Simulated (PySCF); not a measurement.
**CO2 (carbon dioxide) at M06-2X/cc-pVTZ**

Aim: the vertical ionisation energy of CO2 (carbon dioxide) at M06-2X/cc-pVTZ, from 2 runs. The job is set up through a Python script.

The results are computed with PySCF 2.14.0.

1 further run of the same task is left out (set aside as unsound or not needed).

**The experiment to reproduce.**

NIST CCCBDB quotes, for the gas: vertical ionisation energy 13.78 eV.

How close the calculation comes is told below.

**1. The molecule**

CO2: 3 atoms, total charge 0, spin state singlet. SMILES: `O=C=O`. Geometry: relaxed at PBE0-D4/def2-TZVP.

Bond lengths: O1–C2 1.157 Å, C2–O3 1.157 Å. Angles: O1–C2–O3 180.0°.

**2. A single-point energy at M06-2X/cc-pVTZ**

Contents of job.py:

```python
from pyscf import gto, dft

molecule = gto.M(
    atom=[
    ('O', (0.371620, -1.091900, 0.088230)),
    ('C', (0.000120, 0.000050, 0.000070)),
    ('O', (-0.371750, 1.091850, -0.088290)),
],
    max_memory=1860,
    verbose=4,
    basis='cc-pvtz',
)

mf = dft.RKS(molecule, xc='m06-2x')
mf.conv_tol = 1e-10
mf.grids.level = 5
mf.kernel()
if not mf.converged:
    mf = mf.newton().run(mf.mo_coeff, mf.mo_occ)

e_final = mf.e_tot
print('E(%s) = %.9f' % ('M06-2X', e_final))
```

On the command line:

```bash
$ OMP_NUM_THREADS=1 python job.py
```

Log:

```text
PySCF version 2.14.0

[INPUT] num. atoms = 3
[INPUT] num. electrons = 22
[INPUT] charge = 0
[INPUT] spin (= nelec alpha-beta = 2S) = 0
[INPUT] symmetry False subgroup None
[INPUT] Mole.unit = angstrom
[INPUT] Symbol           X                Y                Z      unit          X                Y                Z       unit  Magmom
[INPUT]  1 O      0.371620000000  -1.091900000000   0.088230000000 AA    0.702260022411  -2.063391955413   0.166730535970 Bohr   0.0
[INPUT]  2 C      0.000120000000   0.000050000000   0.000070000000 AA    0.000226767135   0.000094486306   0.000132280829 Bohr   0.0
[INPUT]  3 O     -0.371750000000   1.091850000000  -0.088290000000 AA   -0.702505686807   2.063297469106  -0.166843919538 Bohr   0.0

nuclear repulsion = 58.5547118769778
number of shells = 27
number of NR pGTOs = 126
number of NR cGTOs = 90
basis = cc-pvtz
ecp = {}

******** <class 'pyscf.dft.rks.RKS'> ********
method = RKS
initial guess = minao
damping factor = 0
level_shift factor = 0
DIIS = <class 'pyscf.scf.diis.CDIIS'>
diis_start_cycle = 1
diis_space = 8
diis_damp = 0
SCF conv_tol = 1e-10
SCF conv_tol_grad = None
SCF max_cycles = 50
direct_scf = True
direct_scf_tol = 1e-13
XC library pyscf.dft.libxc version 7.0.0
    S. Lehtola, C. Steigemann, M. J.T. Oliveira, and M. A.L. Marques.,  SoftwareX 7, 1–5 (2018)
XC functionals = m06-2x
    Y. Zhao and D. G. Truhlar.,  Theor. Chem. Acc. 120, 215 (2008)
    Y. Zhao and D. G. Truhlar.,  Theor. Chem. Acc. 120, 215 (2008)
radial grids:
    Treutler-Ahlrichs [JCP 102, 346 (1995); DOI:10.1063/1.469408] (M4) radial grids

becke partition: Becke, JCP 88, 2547 (1988); DOI:10.1063/1.454033
pruning grids: <function nwchem_prune>
grids dens level: 5
symmetrized grids: False
atomic radii adjust function: <function treutler_atomic_radii_adjust>
small_rho_cutoff = 0
Set gradient conv threshold to 1e-05
Initial guess from minao.
tot grids = 128936
init E= -189.135925069177
  HOMO = -0.456083177756759  LUMO = 0.0356366242483925  gap/eV = 13.38038
cycle= 1 E= -188.466770427789  delta_E= 0.669  |g|= 0.819  |ddm|= 1.62
  HOMO = -0.397363209721896  LUMO = 0.055903934927079  gap/eV = 12.33403
cycle= 2 E= -188.375603737522  delta_E= 0.0912  |g|= 1.16  |ddm|= 0.694
  HOMO = -0.454628321838579  LUMO = 0.0778261651467843  gap/eV = 14.48882
cycle= 3 E= -188.591431593053  delta_E= -0.216  |g|= 0.0306  |ddm|= 0.381
  HOMO = -0.449959783480913  LUMO = 0.0848245138585391  gap/eV = 14.55222
cycle= 4 E= -188.591584453754  delta_E= -0.000153  |g|= 0.0104  |ddm|= 0.0174
  HOMO = -0.451907910231628  LUMO = 0.0833201185401107  gap/eV = 14.56430
cycle= 5 E= -188.591602395484  delta_E= -1.79e-05  |g|= 0.0026  |ddm|= 0.00593
  HOMO = -0.451410675777851  LUMO = 0.0838952875041786  gap/eV = 14.56642
cycle= 6 E= -188.591603963681  delta_E= -1.57e-06  |g|= 0.000351  |ddm|= 0.00174
  HOMO = -0.451457969932933  LUMO = 0.0838142404762962  gap/eV = 14.56550
cycle= 7 E= -188.591604006447  delta_E= -4.28e-08  |g|= 5.61e-05  |ddm|= 0.000298
  HOMO = -0.451456280501675  LUMO = 0.083819896474447  gap/eV = 14.56561
cycle= 8 E= -188.591604006829  delta_E= -3.81e-10  |g|= 5.65e-05  |ddm|= 5.19e-05
  HOMO = -0.451456256540712  LUMO = 0.0838200549292624  gap/eV = 14.56561
cycle= 9 E= -188.591604007372  delta_E= -5.44e-10  |g|= 2.45e-06  |ddm|= 2.2e-05
  HOMO = -0.451456373492559  LUMO = 0.0838199100160668  gap/eV = 14.56561
cycle= 10 E= -188.591604007374  delta_E= -1.48e-12  |g|= 2.01e-07  |ddm|= 1.9e-06
  HOMO = -0.451456340608112  LUMO = 0.0838199149263979  gap/eV = 14.56561
Extra cycle  E= -188.591604007373  delta_E= 1.14e-12  |g|= 2.4e-07  |ddm|= 1.66e-07
converged SCF energy = -188.591604007373
E(M06-2X) = -188.591604007
```

It took 17 s on 1 thread of Arm Neoverse V1, shared host; peak memory 0.46 GiB.

**3. The doublet cation, same level**

Contents of input.py:

```python
from pyscf import gto, dft

mol = gto.M(
    atom='O 0.371620 -1.091900 0.088230; C 0.000120 0.000050 0.000070; O -0.371750 1.091850 -0.088290',
    max_memory=1860,
    verbose=4,
    spin=1,
    basis='cc-pvtz',
    charge=1,
)

mf = dft.UKS(mol)
mf.xc = 'm06-2x'
mf.grids.level = 5
mf.conv_tol = 1e-10
mf.kernel()
if not mf.converged:
    mf = mf.newton().run(mf.mo_coeff, mf.mo_occ)

e_tot = mf.e_tot
print('E(%s) = %.9f' % ('M06-2X', e_tot))
```

On the command line:

```bash
$ OMP_NUM_THREADS=1 python input.py
```

Log:

```text
PySCF version 2.14.0

[INPUT] num. atoms = 3
[INPUT] num. electrons = 21
[INPUT] charge = 1
[INPUT] spin (= nelec alpha-beta = 2S) = 1
[INPUT] symmetry False subgroup None
[INPUT] Mole.unit = angstrom
[INPUT] Symbol           X                Y                Z      unit          X                Y                Z       unit  Magmom
[INPUT]  1 O      0.371620000000  -1.091900000000   0.088230000000 AA    0.702260022411  -2.063391955413   0.166730535970 Bohr   0.0
[INPUT]  2 C      0.000120000000   0.000050000000   0.000070000000 AA    0.000226767135   0.000094486306   0.000132280829 Bohr   0.0
[INPUT]  3 O     -0.371750000000   1.091850000000  -0.088290000000 AA   -0.702505686807   2.063297469106  -0.166843919538 Bohr   0.0

nuclear repulsion = 58.5547118769778
number of shells = 27
number of NR pGTOs = 126
number of NR cGTOs = 90
basis = cc-pvtz
ecp = {}

******** <class 'pyscf.dft.uks.UKS'> ********
method = UKS
initial guess = minao
damping factor = 0
level_shift factor = 0
DIIS = <class 'pyscf.scf.diis.CDIIS'>
diis_start_cycle = 1
diis_space = 8
diis_damp = 0
SCF conv_tol = 1e-10
SCF conv_tol_grad = None
SCF max_cycles = 50
direct_scf = True
direct_scf_tol = 1e-13
number electrons alpha = 11  beta = 10
XC library pyscf.dft.libxc version 7.0.0
    S. Lehtola, C. Steigemann, M. J.T. Oliveira, and M. A.L. Marques.,  SoftwareX 7, 1–5 (2018)
XC functionals = m06-2x
    Y. Zhao and D. G. Truhlar.,  Theor. Chem. Acc. 120, 215 (2008)
    Y. Zhao and D. G. Truhlar.,  Theor. Chem. Acc. 120, 215 (2008)
radial grids:
    Treutler-Ahlrichs [JCP 102, 346 (1995); DOI:10.1063/1.469408] (M4) radial grids

becke partition: Becke, JCP 88, 2547 (1988); DOI:10.1063/1.454033
pruning grids: <function nwchem_prune>
grids dens level: 5
symmetrized grids: False
atomic radii adjust function: <function treutler_atomic_radii_adjust>
small_rho_cutoff = 0
Set gradient conv threshold to 1e-05
tot grids = 128936
init E= -189.135925069177
[... the frontier-level lines of each cycle are left out ...]



cycle= 1 E= -187.95829731349  delta_E= 1.18  |g|= 0.475  |ddm|= 1.18
cycle= 2 E= -187.970050585571  delta_E= -0.0118  |g|= 0.551  |ddm|= 0.489
cycle= 3 E= -188.072440590155  delta_E= -0.102  |g|= 0.0834  |ddm|= 0.211
cycle= 4 E= -188.074815312376  delta_E= -0.00237  |g|= 0.019  |ddm|= 0.0355
cycle= 5 E= -188.075225330124  delta_E= -0.00041  |g|= 0.00655  |ddm|= 0.018
cycle= 6 E= -188.075316866889  delta_E= -9.15e-05  |g|= 0.00158  |ddm|= 0.0111
cycle= 7 E= -188.075321367158  delta_E= -4.5e-06  |g|= 0.000404  |ddm|= 0.0026
cycle= 8 E= -188.075321524701  delta_E= -1.58e-07  |g|= 0.000427  |ddm|= 0.000517
cycle= 9 E= -188.075321597945  delta_E= -7.32e-08  |g|= 0.000102  |ddm|= 0.000201
cycle= 10 E= -188.075321606058  delta_E= -8.11e-09  |g|= 1.39e-05  |ddm|= 8.7e-05
cycle= 11 E= -188.075321606392  delta_E= -3.35e-10  |g|= 4.24e-06  |ddm|= 2.02e-05
cycle= 12 E= -188.075321606455  delta_E= -6.22e-11  |g|= 3.26e-06  |ddm|= 7.37e-06
Extra cycle  E= -188.075321606516  delta_E= -6.18e-11  |g|= 3.25e-06  |ddm|= 7.38e-06
converged SCF energy = -188.075321606516  <S^2> = 0.78910344  2S+1 = 2.0387285
E(M06-2X) = -188.075321607
```

Wall time 39 s (1 thread of Arm Neoverse V1, shared host); peak memory 0.49 GiB.

**4. Results**

Level: M06-2X/cc-pVTZ.

```
                                          quantity          value
                         singlet CO2: total energy  -188.59160 Eh
                        singlet CO2: dipole moment         0.00 D
                          singlet CO2: HOMO energy      -12.28 eV
                          singlet CO2: LUMO energy        2.28 eV
                        singlet CO2: HOMO–LUMO gap       14.57 eV
                      doublet cation: total energy  -188.07532 Eh
doublet cation: HOMO energy (highest over α and β)      -22.09 eV
 doublet cation: LUMO energy (lowest over α and β)      -15.86 eV
                              doublet cation: ⟨S²⟩          0.789
vertical ionisation energy (to the doublet cation)      14.049 eV
```

What this shows: Removing an electron at fixed nuclei costs 14.05 eV (1355 kJ/mol). −ε(HOMO) before ionisation, 12.28 eV, is 1.76 eV below this ionisation energy. The measured vertical value is 13.78 eV (NIST CCCBDB): this level is 0.27 eV (2.0 %) too high. Mulliken charges (singlet CO2) run from -0.23 on O1 to +0.45 on C2.
